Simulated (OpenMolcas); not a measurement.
# SO2F2 (sulfuryl fluoride) at M06-HF/ANO-RCC-VTZP (DKH4, RICD fitting)

Aim: the vertical electron affinity of SO2F2 (sulfuryl fluoride) at M06-HF/ANO-RCC-VTZP (DKH4, RICD fitting), from 2 runs. 

Program for the calculation: OpenMolcas 26.06.

**Measured values to compare with.**

From NIST CCCBDB, for the gas: dipole moment 1.12 D.

The results are compared with them further down.

**1. Starting point**

The species is SO2F2 (5 atoms), meant as a singlet with charge 0. As SMILES, `O=S(=O)(F)F`. The shape is that of a PBE0-D4/def2-TZVP optimisation.

Bond lengths: O1–S2 1.404 Å, S2–O3 1.404 Å, S2–F4 1.539 Å, S2–F5 1.539 Å. Angles: O1–S2–O3 124.9°, O1–S2–F4 108.1°, O1–S2–F5 108.1°, O3–S2–F4 108.1°, O3–S2–F5 108.1°, F4–S2–F5 95.6°.

**2. A single-point energy at M06-HF/ANO-RCC-VTZP (DKH4, RICD fitting)**

geom.xyz

```xyz
5

O     -0.388200    -0.151100     1.421700
S      0.070900    -0.096900     0.095900
O      1.129600    -0.862200    -0.418700
F     -1.140900    -0.267600    -0.837400
F      0.328600     1.377800    -0.261400
```

job.input

```
* F2O2S Kohn-Sham DFT

&GATEWAY
 COORD=geom.xyz
 BASIS=ANO-RCC-VTZP
 GROUP=NoSym
 RICD

&SEWARD
 RELATIVISTIC=R04O02
 EXPERT

&SCF
 KSDFT=M06HF
 PRORBITALS=1 1
```

Command:

```
$ export MOLCAS_MEM=1860
$ pymolcas job.input > job.log
```

Standard output:

```text
--- Start Module: gateway ---
[...]
--- Stop Module: gateway /rc=_RC_ALL_IS_WELL_ ---
[...]
--- Start Module: seward ---
[...]
 ###    WARNING:  EXPERT option is ON!                                       ###
 ###############################################################################
               SEWARD will generate:
[...]
      Basis functions          154
--- Stop Module: seward /rc=_RC_ALL_IS_WELL_ ---
[...]
--- Start Module: scf ---
[...]
       Convergence after  12 Iterations
[...]
::    Total KS-DFT energy                            -749.7901013385
[...]
      Total spin, S                                     0.0000000000
[...]
      Total electronic charge=   50.000000
      Total            charge=   -0.000000
[...]
      Dipole Moment (debye):
      Origin of the operator (angstrom)=   -0.0128    0.0175   -0.0173
                   X= -5.6959E-01               Y=  7.7832E-01               Z= -7.7096E-01           Total=  1.2347E+00
      Quadrupole Moment (debye*angstrom):
[...]
--- Stop Module: scf /rc=_RC_ALL_IS_WELL_ ---
[...]
```

It took 38 s on 1 thread of Arm Neoverse V2, shared host; peak memory 0.18 GiB.

**3. The doublet anion at the same level**

geom.xyz is that of step 2.

job.input

```
&GATEWAY
 Coord
 geom.xyz
 Basis
 ANO-RCC-VTZP
 Group
 NoSym
 RICD

&SEWARD
 Relativistic
 R04O02
 Expert

&SCF
 UHF
 Charge
 -1
 Spin
 2
 KSDFT
 M06HF
 PrOrbitals
 1 1
```

Command:

```
$ export MOLCAS_MEM=1860
$ pymolcas job.input > job.log
```

Standard output:

```text
--- Start Module: gateway ---
[...]
--- Stop Module: gateway /rc=_RC_ALL_IS_WELL_ ---
[...]
--- Start Module: seward ---
[...]
 ###    WARNING:  EXPERT option is ON!                                       ###
 ###############################################################################
               SEWARD will generate:
[...]
      Basis functions          154
--- Stop Module: seward /rc=_RC_ALL_IS_WELL_ ---
[...]
--- Start Module: scf ---
[...]
       Convergence after  20 Iterations
[...]
::    Total KS-DFT energy                            -749.7300803514
[...]
      Total spin, S                                     0.5040628569
[...]
      Total electronic charge=   51.000000
      Total            charge=   -1.000000
[...]
      Dipole Moment (debye):
      Origin of the operator (angstrom)=   -0.0128    0.0175   -0.0173
                   X= -6.5532E-01               Y=  8.9469E-01               Z= -8.8645E-01           Total=  1.4198E+00
      Center of Charge (angstrom)
[...]
--- Stop Module: scf /rc=_RC_ALL_IS_WELL_ ---
[...]
```

It took 86 s on 1 thread of Arm Neoverse V2, shared host; peak memory 0.18 GiB.

**4. Results**

Level: M06-HF/ANO-RCC-VTZP (DKH4, RICD fitting).

| quantity | value |
| --- | --- |
| singlet SO2F2: total energy | -749.79010 Eh |
| singlet SO2F2: dipole moment | 1.23 D |
| singlet SO2F2: HOMO energy | -15.24 eV |
| singlet SO2F2: LUMO energy | 1.85 eV |
| singlet SO2F2: HOMO–LUMO gap | 17.09 eV |
| doublet anion: total energy | -749.73008 Eh |
| doublet anion: HOMO energy (highest over α and β) | 1.25 eV |
| doublet anion: LUMO energy (lowest over α and β) | 7.23 eV |
| doublet anion: ⟨S²⟩ | 0.758 |
| vertical electron affinity (to the doublet anion) | -1.633 eV |

What this shows: This program's gradients are faulty for this kind of reference, so any forces in the log (doublet anion) can't be trusted; the energy can. The anion lies 1.63 eV (38 kcal/mol) above the neutral: the electron isn't bound at this level, and such a value depends on the basis. Without diffuse functions anions come out too high. Mulliken charges (singlet SO2F2) run from -0.28 on O1 to +0.92 on S2. At M06-HF/ANO-RCC-VTZP: The measured dipole moment is 1.12 D (NIST CCCBDB); the computed value is 0.11 D (10 %) too high. The HOMO (doublet anion) lies at positive energy, 1.25 eV; only total energies tell whether the electron is bound.
